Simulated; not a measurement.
# The boron atom (doublet): density functionals in def2-QZVPP

What do functionals of several rungs give for the boron atom (doublet)?

Computed with an electronic-structure code, Gaussian basis. Level: def2-QZVPP, all electrons in the functionals, frozen cores in the correlation of double hybrids and RPA.

Plan: SPW92, PBE, BLYP, revPBE, r2SCAN, B97M-V, PBE0, B3LYP, r2SCANh, r2SCAN0, BHLYP, CAM-B3LYP, wB97X-V, wB97M-V, HSE06, B2PLYP, PBE-QIDH.

## (1) The atom

A free atom, in its lowest state of this spin that the program finds.

1 atom, charge 0, spin multiplicity 2.

No dispersion term is added; B97M-V, wB97X-V, wB97M-V hold VV10 nonlocal correlation. B3LYP takes the VWN-RPA correlation. HSE06 is the plane-wave form.

## (2) SPW92 (unrestricted)

Contents of in.yaml:

```yaml
crystal:
  periodic: [false, false, false]
  atoms:
    - {symbol: B, position_ang: [0.000000, 0.000000, 0.000000]}
basis:
  gaussian: {orbitals: "def2-QZVPP.json"}
magnetization: {spin_polarized: true, initial_magnetization: 1}
hamiltonian: {xc: {name: SPW92}}
```

Launch:

```sh
dft run in.yaml --threads 1 --pin off --events-out ev --progress --plain --max-ram 2611MiB
```

Standard output:

```text
Functional definition: SPW92
  name "SPW92"
  cite "Dirac, Proc. Camb. Phil. Soc. 26, 376 (1930) doi:10.1017/S0305004100016108"
  cite "Slater, Phys. Rev. 81, 385 (1951) doi:10.1103/PhysRev.81.385"
  cite "Perdew & Wang, Phys. Rev. B 45, 13244 (1992) doi:10.1103/PhysRevB.45.13244"
  exchange = slater_x
  correlation = pw_c
193 factors; their error is unknown
mean field evaluation 1: about -662.6214 eV, gradient 3.5e0 eV
mean field evaluation 2: about -662.6964 eV, gradient 1.8e0 eV
mean field evaluation 4: about -662.7261 eV, gradient 1.6e-2 eV
mean field evaluation 8: about -662.7250 eV, gradient 8.1e-5 eV
mean field evaluation 16: about -662.7250 eV, gradient 3.7e-4 eV
mean field evaluation 32: about -662.6660 eV, gradient 2.8e0 eV
mean field -662.72502794 eV, -24.3546955656 hartree, gradient 1.1e-5 eV, S^2 0.751683; 5 other end points of the search recorded, 0 dependent functions left out
reference -662.72505524 eV, -24.3546965690 hartree; 3, 2 occupied and 54, 55 virtual orbitals, 193 factors
Total energy: -662.72505524 eV, -24.3546965690 hartree
```

Run time: 0.84 s. Hardware: 1 thread of Intel Xeon, shared host.

From the report: ⟨S²⟩ of the determinant 0.752 (pure doublet: 0.75).

## (3) PBE (unrestricted)

in.yaml: that of step 2 with these lines changed.

```diff
@@ -7,2 +7,3 @@
 magnetization: {spin_polarized: true, initial_magnetization: 1}
-hamiltonian: {xc: {name: SPW92}}
+hamiltonian: {xc: {name: PBE}}
+output: {orbitals: {seedname: orbitals}}
```

Launched as before.

Standard output:

```text
Functional definition: PBE
  name "PBE"
  cite "Perdew, Burke & Ernzerhof, Phys. Rev. Lett. 77, 3865 (1996) doi:10.1103/PhysRevLett.77.3865"
  parent pbe
  parameter kappa = 0.804
  parameter beta = 0.06672455060314922
  exchange = pbe_x(kappa = kappa, mu = beta*pi^2/3)
  correlation = pbe_c(beta = beta)
193 factors; their error is unknown
mean field evaluation 1: about -669.5925 eV, gradient 3.9e0 eV
mean field evaluation 2: about -669.6954 eV, gradient 1.9e0 eV
mean field evaluation 4: about -669.7275 eV, gradient 2.7e-2 eV
mean field evaluation 8: about -669.7264 eV, gradient 1.0e-4 eV
mean field evaluation 16: about -669.7264 eV, gradient 9.6e-4 eV
mean field evaluation 32: about -669.7264 eV, gradient 1.0e-5 eV
mean field evaluation 64: about -669.4246 eV, gradient 5.3e0 eV
mean field -669.72642348 eV, -24.6119921059 hartree, gradient 1.4e-5 eV, S^2 0.753300; 10 other end points of the search recorded, 0 dependent functions left out
reference -669.72645741 eV, -24.6119933529 hartree; 3, 2 occupied and 54, 55 virtual orbitals, 193 factors
Total energy: -669.72645741 eV, -24.6119933529 hartree
```

It took 2.1 s on 1 thread of Intel Xeon, shared host.

From the report: ⟨S²⟩ of the determinant 0.753 (pure doublet: 0.75).

## (4) BLYP (unrestricted)

in.yaml: that of step 3 with these lines changed.

```diff
@@ -7,3 +7,2 @@
 magnetization: {spin_polarized: true, initial_magnetization: 1}
-hamiltonian: {xc: {name: PBE}}
-output: {orbitals: {seedname: orbitals}}
+hamiltonian: {xc: {name: BLYP}}
```

Launched as before.

Standard output:

```text
Functional definition: BLYP
  name "BLYP"
  cite "Becke, Phys. Rev. A 38, 3098 (1988) doi:10.1103/PhysRevA.38.3098"
  cite "Lee, Yang & Parr, Phys. Rev. B 37, 785 (1988) doi:10.1103/PhysRevB.37.785"
  parameter beta = 0.0042
  parameter a = 0.04918
  parameter b = 0.132
  parameter c = 0.2533
  parameter d = 0.349
  exchange = b88_x(beta = beta)
  correlation = lyp_c(a = a, b = b, c = c, d = d)
193 factors; their error is unknown
mean field evaluation 1: about -670.7140 eV, gradient 4.1e0 eV
mean field evaluation 2: about -670.8135 eV, gradient 2.2e0 eV
mean field evaluation 4: about -670.8582 eV, gradient 2.3e-2 eV
mean field evaluation 8: about -670.8571 eV, gradient 9.1e-5 eV
mean field evaluation 16: about -670.8571 eV, gradient 1.2e-3 eV
mean field evaluation 32: about -670.7402 eV, gradient 3.8e0 eV
mean field -670.85706859 eV, -24.6535425474 hartree, gradient 8.1e-6 eV, S^2 0.753013; 8 other end points of the search recorded, 0 dependent functions left out
reference -670.85728410 eV, -24.6535504674 hartree; 3, 2 occupied and 54, 55 virtual orbitals, 193 factors
Total energy: -670.85728410 eV, -24.6535504674 hartree
```

Run time: 1.8 s. Hardware: 1 thread of Intel Xeon, shared host.

From the report: ⟨S²⟩ of the determinant 0.753 (pure doublet: 0.75).

## (5) revPBE (unrestricted)

in.yaml: that of step 4 with these lines changed.

```diff
@@ -7,2 +7,2 @@
 magnetization: {spin_polarized: true, initial_magnetization: 1}
-hamiltonian: {xc: {name: BLYP}}
+hamiltonian: {xc: {name: revPBE}}
```

Launched as before.

Standard output:

```text
Functional definition: revPBE
  name "revPBE"
  cite "Zhang & Yang, Phys. Rev. Lett. 80, 890 (1998) doi:10.1103/PhysRevLett.80.890"
  cite "Perdew, Burke & Ernzerhof, Phys. Rev. Lett. 77, 3865 (1996) doi:10.1103/PhysRevLett.77.3865"
  parameter kappa = 1.245
  parameter beta = 0.06672455060314922
  exchange = pbe_x(kappa = kappa, mu = beta*pi^2/3)
  correlation = pbe_c(beta = beta)
193 factors; their error is unknown
mean field evaluation 1: about -670.7564 eV, gradient 3.8e0 eV
mean field evaluation 2: about -670.8599 eV, gradient 1.8e0 eV
mean field evaluation 4: about -670.8896 eV, gradient 2.6e-2 eV
mean field evaluation 8: about -670.8883 eV, gradient 1.7e-4 eV
mean field evaluation 16: about -670.8883 eV, gradient 2.4e-4 eV
mean field evaluation 32: about -670.8883 eV, gradient 1.3e-5 eV
mean field -670.88832395 eV, -24.6546911608 hartree, gradient 8.5e-6 eV, S^2 0.753706; 7 other end points of the search recorded, 0 dependent functions left out
reference -670.88836619 eV, -24.6546927131 hartree; 3, 2 occupied and 54, 55 virtual orbitals, 193 factors
Total energy: -670.88836619 eV, -24.6546927131 hartree
```

Run time: 1.2 s. Hardware: 1 thread of Intel Xeon, shared host.

From the report: ⟨S²⟩ of the determinant 0.754 (pure doublet: 0.75).

## (6) r2SCAN (unrestricted)

in.yaml: that of step 5 with these lines changed.

```diff
@@ -7,2 +7,2 @@
 magnetization: {spin_polarized: true, initial_magnetization: 1}
-hamiltonian: {xc: {name: revPBE}}
+hamiltonian: {xc: {name: r2SCAN}}
```

The command is unchanged.

Standard output:

```text
Functional definition: r2SCAN
  name "r2SCAN"
  cite "Furness, Kaplan, Ning, Perdew & Sun, J. Phys. Chem. Lett. 11, 8208 (2020) doi:10.1021/acs.jpclett.0c02405"
  cite "Furness, Kaplan, Ning, Perdew & Sun, J. Phys. Chem. Lett. 11, 9248 (2020) doi:10.1021/acs.jpclett.0c03077"
  parent r2scan
  parameter k0 = 0.174
  parameter k1 = 0.065
  parameter a1 = 4.9479
  exchange = r2scan_x(k0 = k0, k1 = k1, a1 = a1)
  correlation = r2scan_c
193 factors; their error is unknown
mean field evaluation 1: about -670.3150 eV, gradient 4.2e0 eV
mean field evaluation 2: about -670.4289 eV, gradient 1.1e0 eV
mean field evaluation 4: about -670.4385 eV, gradient 2.4e-2 eV
mean field evaluation 8: about -670.4374 eV, gradient 2.2e-3 eV
mean field evaluation 16: about -670.4374 eV, gradient 4.5e-2 eV
mean field evaluation 32: about -670.1788 eV, gradient 5.7e0 eV
mean field -670.43736131 eV, -24.6381185894 hartree, gradient 1.1e-5 eV, S^2 0.757819; 6 other end points of the search recorded, 0 dependent functions left out
reference -670.43737608 eV, -24.6381191321 hartree; 3, 2 occupied and 54, 55 virtual orbitals, 193 factors
Total energy: -670.43737608 eV, -24.6381191321 hartree
```

Wall time 1.8 s (1 thread of Intel Xeon, shared host).

From the report: ⟨S²⟩ of the determinant 0.758 (pure doublet: 0.75).

## (7) B97M-V (unrestricted)

in.yaml: that of step 6 with these lines changed.

```diff
@@ -7,2 +7,2 @@
 magnetization: {spin_polarized: true, initial_magnetization: 1}
-hamiltonian: {xc: {name: r2SCAN}}
+hamiltonian: {xc: {name: B97M-V}}
```

The command is unchanged.

Standard output, shortened:

```text
Functional definition: B97M-V
  name "B97M-V"
  cite "Mardirossian & Head-Gordon, J. Chem. Phys. 142, 074111 (2015) doi:10.1063/1.4907719"
  cite "Becke, J. Chem. Phys. 107, 8554 (1997) doi:10.1063/1.475007"
  cite "Vydrov & Van Voorhis, J. Chem. Phys. 133, 244103 (2010) doi:10.1063/1.3521275"
  # Of w^i u^j: cxij and so on, Table III.
[...]
  gx(w, u) = cx00 + cx01*u + cx02*u^2 + (cx10 + cx11*u)*w
  gss(w, u) = css00 + css02*u^2 + css10*w + (css32*w^3 + css42*w^4)*u^2
  gos(w, u) = cos00 + cos01*u + cos03*u^3 + cos10*w + cos32*w^3*u^2
[...]
      + integral(e_c_pw_mod_opposite_spin*gos(b97_w_opposite, b97_u_opposite)) + vv10(b, c)
193 factors; their error is unknown
[...]
mean field -671.28397667 eV, -24.6692311300 hartree, gradient 3.8e-5 eV, S^2 0.752365; 3 other end points of the search recorded, 0 dependent functions left out
reference -671.28402508 eV, -24.6692329089 hartree; 3, 2 occupied and 54, 55 virtual orbitals, 193 factors
Total energy: -671.28402508 eV, -24.6692329089 hartree
```

Run time: 2.4 s. Hardware: 1 thread of Intel Xeon, shared host.

From the report: ⟨S²⟩ of the determinant 0.752 (pure doublet: 0.75).

## (8) PBE0 (unrestricted)

in.yaml: that of step 7 with these lines changed.

```diff
@@ -7,2 +7,3 @@
 magnetization: {spin_polarized: true, initial_magnetization: 1}
-hamiltonian: {xc: {name: B97M-V}}
+hamiltonian: {xc: {name: PBE0}}
+output: {orbitals: {seedname: orbitals}}
```

Launched as before.

Standard output:

```text
Functional definition: PBE0
  name "PBE0"
  cite "Adamo & Barone, J. Chem. Phys. 110, 6158 (1999) doi:10.1063/1.478522"
  cite "Perdew, Burke & Ernzerhof, Phys. Rev. Lett. 77, 3865 (1996) doi:10.1103/PhysRevLett.77.3865"
  parent pbe
  parameter a = 0.25
  parameter kappa = 0.804
  parameter beta = 0.06672455060314922
  exchange = (1 - a)*pbe_x(kappa = kappa, mu = beta*pi^2/3) + a*exact_x
  correlation = pbe_c(beta = beta)
193 factors; their error is unknown
mean field evaluation 1: about -669.8524 eV, gradient 3.1e0 eV
mean field evaluation 2: about -669.9306 eV, gradient 7.2e-1 eV
mean field evaluation 4: about -669.9356 eV, gradient 1.5e-2 eV
mean field evaluation 8: about -669.9349 eV, gradient 4.5e-4 eV
mean field -669.93485047 eV, -24.6196516565 hartree, gradient 3.2e-5 eV, S^2 0.754298; 0 other end points of the search recorded, 0 dependent functions left out
reference -669.93487604 eV, -24.6196525964 hartree; 3, 2 occupied and 54, 55 virtual orbitals, 193 factors
Total energy: -669.93487604 eV, -24.6196525964 hartree
```

Wall time 0.51 s (1 thread of Intel Xeon, shared host).

From the report: ⟨S²⟩ of the determinant 0.754 (pure doublet: 0.75).

## (9) B3LYP (unrestricted)

in.yaml: that of step 8 with these lines changed.

```diff
@@ -7,3 +7,2 @@
 magnetization: {spin_polarized: true, initial_magnetization: 1}
-hamiltonian: {xc: {name: PBE0}}
-output: {orbitals: {seedname: orbitals}}
+hamiltonian: {xc: {name: B3LYP}}
```

Launched as before.

Standard output:

```text
Functional definition: B3LYP
  name "B3LYP"
  cite "Stephens, Devlin, Chabalowski & Frisch, J. Phys. Chem. 98, 11623 (1994) doi:10.1021/j100096a001"
  cite "Becke, Phys. Rev. A 38, 3098 (1988) doi:10.1103/PhysRevA.38.3098"
  cite "Lee, Yang & Parr, Phys. Rev. B 37, 785 (1988) doi:10.1103/PhysRevB.37.785"
  cite "Vosko, Wilk & Nusair, Can. J. Phys. 58, 1200 (1980) doi:10.1139/p80-159"
  parameter a0 = 0.2
  parameter ax = 0.72
  parameter ac = 0.81
  exchange = (1 - a0 - ax)*slater_x + ax*b88_x + a0*exact_x
  correlation = (1 - ac)*vwn_rpa_c + ac*lyp_c
193 factors; their error is unknown
mean field evaluation 1: about -671.0956 eV, gradient 3.3e0 eV
mean field evaluation 2: about -671.1755 eV, gradient 9.5e-1 eV
mean field evaluation 4: about -671.1830 eV, gradient 1.6e-2 eV
mean field evaluation 8: about -671.1822 eV, gradient 1.7e-4 eV
mean field -671.18218287 eV, -24.6654902769 hartree, gradient 2.0e-5 eV, S^2 0.753537; 0 other end points of the search recorded, 0 dependent functions left out
reference -671.18234569 eV, -24.6654962605 hartree; 3, 2 occupied and 54, 55 virtual orbitals, 193 factors
Total energy: -671.18234569 eV, -24.6654962605 hartree
```

Wall time 0.43 s (1 thread of Intel Xeon, shared host).

From the report: ⟨S²⟩ of the determinant 0.754 (pure doublet: 0.75).

[end of part 1 of 2]
